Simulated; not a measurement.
# BSiH (singlet): inputs that go wrong at a displaced geometry (v1)

2 inputs are run for BSiH (singlet) as typed; the log has to tell whether the result can be used and what must change.

Computed with an electronic-structure code, Gaussian basis. Level: the settings change from run to run.

14 further runs of the same task are left out: 5 that didn't finish, 9 set aside as unsound or not needed.

## 1. The system

The geometry is a PBE0/def2-TZVP stationary point (not a proven minimum) with its atoms shifted at random (size 0.040 Å).

3 atoms, charge 0, spin multiplicity 1.

Atoms are counted from 1 here; the program's logs count them from 0.

Bond lengths: Si1–B2 1.906 Å, B2–H3 1.231 Å. Angles: Si1–B2–H3 176.0°.

## 2. Attempt 1

Contents of in.yaml:

```yaml
crystal:
  periodic: [false, false, false]
  atoms:
    - {symbol: Si, position_ang: [-0.015433, -0.009008, 1.680394]}
    - {symbol: B, position_ang: [-0.016266, -0.025151, -0.225907]}
    - {symbol: H, position_ang: [0.031698, 0.034159, -1.454487]}
basis:
  gaussian: {orbitals: "6-31++G**"}
magnetization: {spin_polarized: false}
correlation: {method: bccd, electrons: valence}
accuracy: high
scf: {max_iter: 3}
```

The run is started by

```bash
dft run in.yaml --threads 1 --pin off --events-out ev --progress --plain --max-ram 2393MiB
```

What it wrote:

```text
Error: invalid value for `basis.gaussian`: such a run doesn't read scf.max_iter; remove what it names
```

It took 0.03 s on 1 thread of Intel Xeon at 2.50GHz, shared host.

What is wrong: The run was refused. The input holds a key that the program doesn't read here. Cure: remove it or spell it as the reference does.

## 3. Attempt 2

Contents of in.yaml:

```yaml
crystal:
  periodic: [false, false, false]
  atoms:
    - {symbol: Si, position_ang: [-0.015433, -0.009008, 1.680394]}
    - {symbol: B, position_ang: [-0.016266, -0.025151, -0.225907]}
    - {symbol: H, position_ang: [0.031698, 0.034159, -1.454487]}
basis:
  gaussian: {orbitals: STO-3G}
magnetization: {spin_polarized: false, initial_magnetization: 6}
correlation: {method: ccsd_t, electrons: all, diis_vectors: 2}
```

The command is unchanged.

What it wrote, shortened:

```text
Functional definition: HF
  name "HF"
  cite "Fock, Z. Phys. 61, 126 (1930) doi:10.1007/BF01340294"
  parent pbe
[...]
168 factors; integrals over basis functions are off by at most 2.6e-5 eV
[...]
mean field -8435.11151025 eV, -309.9846304778 hartree, gradient 2.4e-6 eV, S^2 12.000000; 3 other end points of the search recorded, 0 dependent functions left out
determinant -8435.11151025 eV, -309.9846304778 hartree, with singles and doubles -8436.22784485 eV, -310.0256550178 hartree
determinant -8433.50638180 eV, -309.9256430952 hartree, with singles and doubles -8434.59531624 eV, -309.9656606976 hartree
reference -8435.11151025 eV, -309.9846304778 hartree; 13, 7 occupied and 2, 8 virtual orbitals, 168 factors
second order -0.55291912 eV of doubles, -0.03951738 eV of singles
cycle   1  -1.11788581 eV  change   -1.6e-3 eV  update   2.0e-3
[...]
cycle   9  -1.12059494 eV  change   -4.1e-6 eV  update   1.4e-5
perturbative correction -0.00575860 eV, -0.0002116246 hartree
Total energy: -8436.23786379 eV, -310.0260232070 hartree
```

Run time: 1.1 s. Hardware: 1 thread of Intel Xeon at 2.50GHz, shared host.

Diagnosis: The run converged, which proves nothing about the input. Far too many unpaired electrons are asked for. Its energy belongs to the state of multiplicity 7, not to the singlet that was meant. Cure: set initial_magnetization to that of the wanted state.

## 4. Summary

| attempt | level | ended | cause | time |
| --- | --- | --- | --- | --- |
| 1 | BCCD on RHF/6-31++G** | refused | the input holds a key that the program doesn't read here | 0.03 s |
| 2 | CCSD(T) on ROHF/STO-3G | converged | far too many unpaired electrons are asked for | 1.1 s |

1 refused, 1 converged. The input that converges on a wrong geometry or spin is the dangerous one: no error points at it, so geometry and ⟨S²⟩ have to be checked.
